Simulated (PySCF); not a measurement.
# C3H3F (SMILES C=C[C]F) at U-r2SCAN/cc-pVTZ (max memory mb 1860)

What is the vertical ionisation energy of C3H3F at U-r2SCAN/cc-pVTZ (max memory mb 1860)? Input form: a Python script.

The calculation is run with PySCF 2.14.0.

### Step 1. Starting point

C3H3F: 7 atoms, total charge 0, spin state triplet. SMILES: `C=C[C]F`. The coordinates come from a GFN2-xTB relaxation. This is one conformer, not always the lowest.

Bond lengths: C1–C2 1.381 Å, C2–C3 1.354 Å, C3–F4 1.321 Å, C1–H5 1.074 Å, C1–H6 1.074 Å, C2–H7 1.081 Å. Angles: C1–C2–C3 125.0°, C2–C3–F4 129.5°, C1–C2–H7 119.1°, C3–C2–H7 115.9°, C2–C1–H5 121.2°, C2–C1–H6 120.2°, H5–C1–H6 118.6°.

### Step 2. The energy at U-r2SCAN/cc-pVTZ (max memory mb 1860)

Contents of geometry.xyz:

```xyz
7

C     -0.055490     0.877360    -0.361910
C      0.214470    -0.103660     0.571450
C      0.010420    -1.429420     0.386220
F     -0.467430    -2.066430    -0.667960
H     -0.459790     0.631190    -1.326290
H      0.137690     1.908930    -0.133130
H      0.620120     0.182030     1.531620
```

Contents of run.py:

```python
from pyscf import gto, dft

mol = gto.Mole()
mol.atom = 'geometry.xyz'
mol.basis = 'cc-pvtz'
mol.max_memory = 1860
mol.spin = 2
mol.charge = 0
mol.verbose = 3
mol.build()

ks = dft.UKS(mol, xc='r2scan')
ks.conv_tol = 1e-10
ks.grids.level = 4
ks.kernel()
if not ks.converged:
    ks = ks.newton().run(ks.mo_coeff, ks.mo_occ)

etot = ks.e_tot
print('E = %.10f Eh' % etot)
```

Started as:

```sh
$ OMP_NUM_THREADS=1 python run.py
```

What it wrote:

```text
WARN: HOMO -0.186499607602165 >= LUMO -0.216968121043482

WARN: HOMO -0.137614069524268 >= LUMO -0.147647446337915

converged SCF energy = -215.789617232251  <S^2> = 2.0509947  2S+1 = 3.033806
E = -215.7896172323 Eh
```

Wall time 3.6 min (1 thread of Arm Neoverse V1, shared host); peak memory 1.3 GiB.

### Step 3. The doublet cation

Contents of run.py:

```python
from pyscf import gto, dft

molecule = gto.Mole()
molecule.atom = '''
C     -0.055490     0.877360    -0.361910
C      0.214470    -0.103660     0.571450
C      0.010420    -1.429420     0.386220
F     -0.467430    -2.066430    -0.667960
H     -0.459790     0.631190    -1.326290
H      0.137690     1.908930    -0.133130
H      0.620120     0.182030     1.531620
'''
molecule.verbose = 4
molecule.spin = 1
molecule.max_memory = 1860
molecule.charge = 1
molecule.basis = 'cc-pvtz'
molecule.build()

mf = dft.UKS(molecule)
mf.xc = 'r2scan'
mf.conv_tol = 1e-10
mf.grids.level = 4
mf.kernel()
if not mf.converged:
    mf = mf.newton().run(mf.mo_coeff, mf.mo_occ)

e_tot = mf.e_tot
print('E(%s) = %.9f' % ('R2SCAN', e_tot))
```

Started as:

```sh
$ OMP_NUM_THREADS=1 python run.py
```

What it wrote:

```text
PySCF version 2.14.0

[INPUT] num. atoms = 7
[INPUT] num. electrons = 29
[INPUT] charge = 1
[INPUT] spin (= nelec alpha-beta = 2S) = 1
[INPUT] symmetry False subgroup None
[INPUT] Mole.unit = angstrom
[INPUT] Symbol           X                Y                Z      unit          X                Y                Z       unit  Magmom
[INPUT]  1 C     -0.055490000000   0.877360000000  -0.361910000000 AA   -0.104860902652   1.657970112648  -0.683910781741 Bohr   0.0
[INPUT]  2 C      0.214470000000  -0.103660000000   0.571450000000 AA    0.405289561935  -0.195889010072   1.079883993883 Bohr   0.0
[INPUT]  3 C      0.010420000000  -1.429420000000   0.386220000000 AA    0.019690946218  -2.701212316976   0.729850023830 Bohr   0.0
[INPUT]  4 F     -0.467430000000  -2.066430000000  -0.667960000000 AA   -0.883314682405  -3.904986755585  -1.262261462164 Bohr   0.0
[INPUT]  5 H     -0.459790000000   0.631190000000  -1.326290000000 AA   -0.868877174814   1.192776232564  -2.506324861749 Bohr   0.0
[INPUT]  6 H      0.137690000000   1.908930000000  -0.133130000000 AA    0.260196390091   3.607354890966  -0.251579238963 Bohr   0.0
[INPUT]  7 H      0.620120000000   0.182030000000   1.531620000000 AA    1.171856964365   0.343986846455   2.894342326906 Bohr   0.0

nuclear repulsion = 100.667766137685
number of shells = 54
number of NR pGTOs = 216
number of NR cGTOs = 162
basis = cc-pvtz
ecp = {}

******** <class 'pyscf.dft.uks.UKS'> ********
method = UKS
initial guess = minao
damping factor = 0
level_shift factor = 0
DIIS = <class 'pyscf.scf.diis.CDIIS'>
diis_start_cycle = 1
diis_space = 8
diis_damp = 0
SCF conv_tol = 1e-10
SCF conv_tol_grad = None
SCF max_cycles = 50
direct_scf = True
direct_scf_tol = 1e-13
number electrons alpha = 15  beta = 14
XC library pyscf.dft.libxc version 7.0.0
    S. Lehtola, C. Steigemann, M. J.T. Oliveira, and M. A.L. Marques.,  SoftwareX 7, 1–5 (2018)
XC functionals = r2scan
    J. W. Furness, A. D. Kaplan, J. Ning, J. P. Perdew, and J. Sun.,  J. Phys. Chem. Lett. 11, 8208-8215 (2020)
    J. W. Furness, A. D. Kaplan, J. Ning, J. P. Perdew, and J. Sun.,  J. Phys. Chem. Lett. 11, 9248-9248 (2020)
    J. W. Furness, A. D. Kaplan, J. Ning, J. P. Perdew, and J. Sun.,  J. Phys. Chem. Lett. 11, 8208-8215 (2020)
    J. W. Furness, A. D. Kaplan, J. Ning, J. P. Perdew, and J. Sun.,  J. Phys. Chem. Lett. 11, 9248-9248 (2020)
radial grids:
    Treutler-Ahlrichs [JCP 102, 346 (1995); DOI:10.1063/1.469408] (M4) radial grids

becke partition: Becke, JCP 88, 2547 (1988); DOI:10.1063/1.454033
pruning grids: <function nwchem_prune>
grids dens level: 4
symmetrized grids: False
atomic radii adjust function: <function treutler_atomic_radii_adjust>
small_rho_cutoff = 0
Set gradient conv threshold to 1e-05
tot grids = 161784
init E= -216.137014220962
[... the frontier-level lines of each cycle are left out ...]


cycle= 1 E= -215.420846230932  delta_E= 0.716  |g|= 0.358  |ddm|= 1.47
cycle= 2 E= -215.172982815455  delta_E= 0.248  |g|= 0.828  |ddm|= 0.634
cycle= 3 E= -215.470151951266  delta_E= -0.297  |g|= 0.134  |ddm|= 0.439
cycle= 4 E= -215.476999444065  delta_E= -0.00685  |g|= 0.0863  |ddm|= 0.127
cycle= 5 E= -215.48100697271  delta_E= -0.00401  |g|= 0.0282  |ddm|= 0.0658
cycle= 6 E= -215.481287331782  delta_E= -0.00028  |g|= 0.012  |ddm|= 0.0253
cycle= 7 E= -215.481367747856  delta_E= -8.04e-05  |g|= 0.00314  |ddm|= 0.00777
cycle= 8 E= -215.481392196129  delta_E= -2.44e-05  |g|= 0.00197  |ddm|= 0.00577
cycle= 9 E= -215.481409485061  delta_E= -1.73e-05  |g|= 0.00114  |ddm|= 0.00627
cycle= 10 E= -215.481417376878  delta_E= -7.89e-06  |g|= 0.000377  |ddm|= 0.00625
cycle= 11 E= -215.481417933939  delta_E= -5.57e-07  |g|= 0.00018  |ddm|= 0.00158
cycle= 12 E= -215.481417980328  delta_E= -4.64e-08  |g|= 0.000139  |ddm|= 0.000334
cycle= 13 E= -215.481418000053  delta_E= -1.97e-08  |g|= 5.68e-05  |ddm|= 0.000229
cycle= 14 E= -215.481418002151  delta_E= -2.1e-09  |g|= 2.54e-05  |ddm|= 6.08e-05
cycle= 15 E= -215.481418002543  delta_E= -3.92e-10  |g|= 1.18e-05  |ddm|= 3.08e-05
cycle= 16 E= -215.48141800262  delta_E= -7.7e-11  |g|= 3.45e-06  |ddm|= 9.89e-06
Extra cycle  E= -215.481418002594  delta_E= 2.57e-11  |g|= 7.98e-06  |ddm|= 7.21e-06
converged SCF energy = -215.481418002594  <S^2> = 0.77394225  2S+1 = 2.0238006
E(R2SCAN) = -215.481418003
```

It took 4.1 min on 1 thread of Arm Neoverse V1, shared host; peak memory 1.3 GiB.

### Step 4. Outcome

At U-r2SCAN/cc-pVTZ (max memory mb 1860):

| quantity | value |
| --- | --- |
| triplet C3H3F: total energy | -215.78962 Eh |
| triplet C3H3F: dipole moment | 1.03 D |
| triplet C3H3F: HOMO energy (highest over α and β) | -5.11 eV |
| triplet C3H3F: LUMO energy (lowest over α and β) | -2.58 eV |
| triplet C3H3F: ⟨S²⟩ | 2.051 |
| doublet cation: total energy | -215.48142 Eh |
| doublet cation: HOMO energy (highest over α and β) | -14.21 eV |
| doublet cation: LUMO energy (lowest over α and β) | -11.48 eV |
| doublet cation: ⟨S²⟩ | 0.774 |
| vertical ionisation energy (to the doublet cation) | 8.387 eV |

**Reading.** The vertical ionisation energy comes to 8.39 eV (193 kcal/mol).
